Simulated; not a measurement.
# CHB (singlet): one geometry, many settings at distance B1–C2 = 2.993 Å

What do other methods and options give for CHB (singlet) at this geometry, and how long do they take?

Program: an electronic-structure code, Gaussian basis. Level of theory: the settings change from run to run. These are calculated values, not measurements.

20 further runs of the same task are left out: 17 that didn't finish, 3 set aside as unsound or not needed.

### Step 1. The geometry

The geometry derives from a PBE0/def2-TZVP stationary point (not a proven minimum). One bond is set to the value named and the two fragments are kept rigid.

3 atoms, charge 0, spin multiplicity 1.

Atoms are counted from 1 here; the program's logs count them from 0.

Bond lengths: C2–H3 1.083 Å.

### Step 2. CISDT/6-31G

Contents of in.yaml:

```yaml
crystal:
  periodic: [false, false, false]
  atoms:
    - {symbol: B, position_ang: [0.000000, 0.077350, 2.260280]}
    - {symbol: C, position_ang: [0.000000, -0.367128, -0.699532]}
    - {symbol: H, position_ang: [0.000000, 0.289778, -1.560749]}
basis:
  gaussian: {orbitals: 6-31G}
hamiltonian: {pseudopotentials: {relativity: none}}
correlation: {active_space: {ras: {orbitals: [4, 0, 14], electrons: 8, max_holes: 3, max_particles: 3}, fixed_orbitals: true}}
accuracy: high
output: {forces: true}
```

Launch:

```sh
dft run in.yaml --threads 1 --pin off --events-out ev --progress --plain --max-ram 2393MiB
```

The program printed:

```text
Functional definition: HF
  name "HF"
  cite "Fock, Z. Phys. 61, 126 (1930) doi:10.1007/BF01340294"
  parent pbe
  exchange = exact_x
  correlation = 0
470 factors; integrals over basis functions are off by at most 3.6e-9 eV
mean field evaluation 1: about -1703.2794 eV, gradient 1.8e1 eV
mean field evaluation 2: about -1703.2794 eV, gradient 1.8e1 eV
mean field evaluation 4: about -1705.6903 eV, gradient 2.7e0 eV
mean field evaluation 8: about -1705.7772 eV, gradient 1.3e-1 eV
mean field evaluation 16: about -1702.1379 eV, gradient 7.8e0 eV
mean field evaluation 32: about -1704.1369 eV, gradient 3.1e0 eV
mean field evaluation 64: about -1703.6396 eV, gradient 4.6e0 eV
mean field -1705.77821650 eV, -62.6861932383 hartree, gradient 7.6e-8 eV, S^2 0.000000; 8 other end points of the search recorded, 0 dependent functions left out
reference -1705.77821650 eV, -62.6861932383 hartree; 6, 6 occupied and 14, 14 virtual orbitals, 470 factors
state -1710.46380806 eV, -62.8583855520 hartree
the calculation of the forces begins
Total energy: -1710.46380806 eV, -62.8583855520 hartree
Atom 0 at     0.000000     0.077350     2.260280 Å, force     0.000000     0.016780    -1.054051 eV/Å
Atom 1 at     0.000000    -0.367128    -0.699532 Å, force    -0.000000    -1.394029     2.070851 eV/Å
Atom 2 at     0.000000     0.289778    -1.560749 Å, force     0.000000     1.377249    -1.016800 eV/Å
Dipole moment:     0.000000     0.256982    -0.053790 e Å
```

Run time: 1.1 s. Hardware: 1 thread of Arm Neoverse V1, shared host.

From the report: 36,149 determinants.

### Step 3. BCCD on RHF/STO-3G

Contents of in.yaml:

```yaml
crystal:
  periodic: [false, false, false]
  atoms:
    - {symbol: B, position_ang: [0.000000, 0.077350, 2.260280]}
    - {symbol: C, position_ang: [0.000000, -0.367128, -0.699532]}
    - {symbol: H, position_ang: [0.000000, 0.289778, -1.560749]}
basis:
  gaussian: {orbitals: STO-3G}
magnetization: {spin_polarized: false}
correlation: {method: bccd, electrons: outside_noble_gas}
```

Launched as before.

The program printed (excerpt; [...] marks lines left out):

```text
Functional definition: HF
  name "HF"
  cite "Fock, Z. Phys. 61, 126 (1930) doi:10.1007/BF01340294"
  parent pbe
[...]
133 factors; integrals over basis functions are off by at most 6.9e-5 eV
[...]
a density is far from that of the atoms, so the factors are made again for it
137 factors; integrals over basis functions are off by at most 2.4e-5 eV
[...]
mean field -1680.72789281 eV, -61.7656108225 hartree, gradient 8.0e-7 eV, S^2 0.000000; 12 other end points of the search recorded, 0 dependent functions left out; unrestricted orbitals would lower it
[...]
determinant -1680.72789281 eV, -61.7656108225 hartree, with singles and doubles -1686.17461492 eV, -61.9657741680 hartree
determinant -1679.43286105 eV, -61.7180192832 hartree, with singles and doubles -1685.45609272 eV, -61.9393689644 hartree
determinant -1678.64032132 eV, -61.6888939852 hartree, with singles and doubles -1684.94295037 eV, -61.9205113308 hartree
[...]
determinant -1679.43286105 eV, -61.7180192832 hartree, with singles and doubles -1685.45609271 eV, -61.9393689638 hartree
determinant -1680.72789281 eV, -61.7656108225 hartree, with singles and doubles -1687.03301215 eV, -61.9973196845 hartree
determinant -1679.43286105 eV, -61.7180192832 hartree, with singles and doubles -1687.03602125 eV, -61.9974302668 hartree
unrestricted determinant -1685.03385995 eV, -61.9238521962 hartree, S^2 1.3499
2 core orbitals not correlated: weight in the atoms' cores, before any rotation towards them, 1.000 or more for the frozen orbitals, at most 0.000 for the correlated occupied ones
reference -1680.72789281 eV, -61.7656108225 hartree; 4, 4 occupied and 5, 5 virtual orbitals, 137 factors
second order -3.58554597 eV of doubles, -0.00000000 eV of singles
cycle   1  -6.65556822 eV  change   -3.5e-1 eV  update   1.4e-1
[...]
cycle  55  -6.33849408 eV  change   -1.7e-7 eV  update   1.1e-7
WARN: these amplitudes may be one of several solutions (largest doubles amplitude 0.76, level shift 8.88 eV)
Total energy: -1687.06638689 eV, -61.9985461836 hartree
```

Wall time 0.9 s (1 thread of Arm Neoverse V1, shared host).

From the report: correlation -6.3385 eV; largest double amplitude 0.76. The report flags that the cluster equations may have other roots.

### Step 4. CISD/x2c-TZVPPall

in.yaml, as its differences from that of step 3:

```diff
@@ -7,4 +7,3 @@
 basis:
-  gaussian: {orbitals: STO-3G}
-magnetization: {spin_polarized: false}
-correlation: {method: bccd, electrons: outside_noble_gas}
+  gaussian: {orbitals: x2c-TZVPPall}
+correlation: {active_space: {ras: {orbitals: [6, 0, 70], electrons: 12, max_holes: 2, max_particles: 2}, fixed_orbitals: true}}
```

The command is unchanged.

The program printed:

```text
Functional definition: HF
  name "HF"
  cite "Fock, Z. Phys. 61, 126 (1930) doi:10.1007/BF01340294"
  parent pbe
  exchange = exact_x
  correlation = 0
459 factors; integrals over basis functions are off by at most 1.2e-3 eV
mean field evaluation 1: about -1705.0423 eV, gradient 1.9e1 eV
mean field evaluation 2: about -1705.0426 eV, gradient 1.9e1 eV
mean field evaluation 4: about -1707.4401 eV, gradient 3.0e0 eV
mean field evaluation 8: about -1707.5598 eV, gradient 4.5e-1 eV
mean field evaluation 16: about -1700.9600 eV, gradient 1.9e1 eV
mean field evaluation 32: about -1705.6770 eV, gradient 7.8e0 eV
mean field evaluation 64: about -1706.6155 eV, gradient 4.0e-2 eV
mean field -1707.56345717 eV, -62.7517996228 hartree, gradient 2.5e-6 eV, S^2 0.000000; 6 other end points of the search recorded, 0 dependent functions left out
reference -1707.56345717 eV, -62.7517996228 hartree; 6, 6 occupied and 70, 70 virtual orbitals, 459 factors
state -1714.62403320 eV, -63.0112710062 hartree
Total energy: -1714.62403320 eV, -63.0112710062 hartree
Relativity: scalar
```

Run time: 5.5 s. Hardware: 1 thread of Arm Neoverse V1, shared host; peak memory 0.28 GiB.

From the report: 136,795 determinants.

### Step 5. CCSDT/def2-mTZVP

Contents of in.yaml:

```yaml
crystal:
  periodic: [false, false, false]
  atoms:
    - {symbol: B, position_ang: [0.000000, 0.077350, 2.260280]}
    - {symbol: C, position_ang: [0.000000, -0.367128, -0.699532]}
    - {symbol: H, position_ang: [0.000000, 0.289778, -1.560749]}
basis:
  gaussian: {orbitals: def2-mTZVP}
magnetization: {spin_polarized: false}
hamiltonian: {xc: {name: B3LYP}}
correlation: {method: ccsdt, electrons: outside_noble_gas}
accuracy: high
scf: {omitted_lower_state_checks: [cluster_reference]}
output: {forces: true}
```

Launched as before.

The program printed (excerpt; [...] marks lines left out):

```text
Functional definition: B3LYP
  name "B3LYP"
  cite "Stephens, Devlin, Chabalowski & Frisch, J. Phys. Chem. 98, 11623 (1994) doi:10.1021/j100096a001"
  cite "Becke, Phys. Rev. A 38, 3098 (1988) doi:10.1103/PhysRevA.38.3098"
  cite "Lee, Yang & Parr, Phys. Rev. B 37, 785 (1988) doi:10.1103/PhysRevB.37.785"
  cite "Vosko, Wilk & Nusair, Can. J. Phys. 58, 1200 (1980) doi:10.1139/p80-159"
[...]
746 factors; integrals over basis functions are off by at most 8.3e-9 eV
[...]
mean field -1718.31420339 eV, -63.1468822593 hartree, gradient 2.0e-8 eV, S^2 0.000000; 6 other end points of the search recorded, 0 dependent functions left out; unrestricted orbitals would lower it
2 core orbitals not correlated: weight in the atoms' cores, before any rotation towards them, 1.000 or more for the frozen orbitals, at most 0.000 for the correlated occupied ones
reference -1706.36540875 eV, -62.7077721555 hartree; 4, 4 occupied and 35, 35 virtual orbitals, 746 factors
second order -5.37523435 eV of doubles, -0.33903261 eV of singles
cycle   1  -5.76743328 eV  change   -4.6e-1 eV  update   1.5e-1
[...]
cycle  79  -7.20941488 eV  change  -5.7e-10 eV  update  5.4e-10
WARN: these amplitudes may be one of several solutions (largest doubles amplitude 0.50, level shift 1.31 eV)
[...]
Total energy: -1713.57482363 eV, -62.9727132657 hartree
Atom 0 at     0.000000     0.077350     2.260280 Å, force     0.000000     0.050231    -0.550449 eV/Å
Atom 1 at     0.000000    -0.367128    -0.699532 Å, force    -0.000000    -1.104260     1.333534 eV/Å
Atom 2 at     0.000000     0.289778    -1.560749 Å, force     0.000000     1.054030    -0.783085 eV/Å
Dipole moment:     0.000000     0.225894    -0.193622 e Å
Checks for a lower state left out: cluster_reference
```

Wall time 70 s (1 thread of Arm Neoverse V1, shared host).

From the report: correlation -7.2094 eV; T1 0.063; largest double amplitude 0.50. The orbitals are Kohn-Sham ones, so correlation energy and T1 don't compare with those on Hartree-Fock orbitals. The report flags that the cluster equations may have other roots.

### Step 6. All runs side by side

 † marks a result that the program doubts.

```
                                 level         correlated  functions  energy (eV)   time
                           CISDT/6-31G  outside noble gas         20   -1710.4638  1.1 s
                  BCCD on RHF/STO-3G †  outside noble gas         11   -1687.0664  0.9 s
                     CISD/x2c-TZVPPall                all         76   -1714.6240  5.5 s
CCSDT/def2-mTZVP (on B3LYP orbitals) †  outside noble gas         41   -1713.5748   70 s
```

### Step 7. Results

| quantity | value |
| --- | --- |
| runs | 4 |
| quickest | BCCD on RHF/STO-3G †, 0.9 s |
| slowest | CCSDT/def2-mTZVP (on B3LYP orbitals) †, 70 s |

Total energies in different bases, with other cores or another treatment of relativity can't be set against each other. CCSDT/def2-mTZVP (on B3LYP orbitals) † took 77 times as long as BCCD on RHF/STO-3G †; the jobs differ in more than the method.
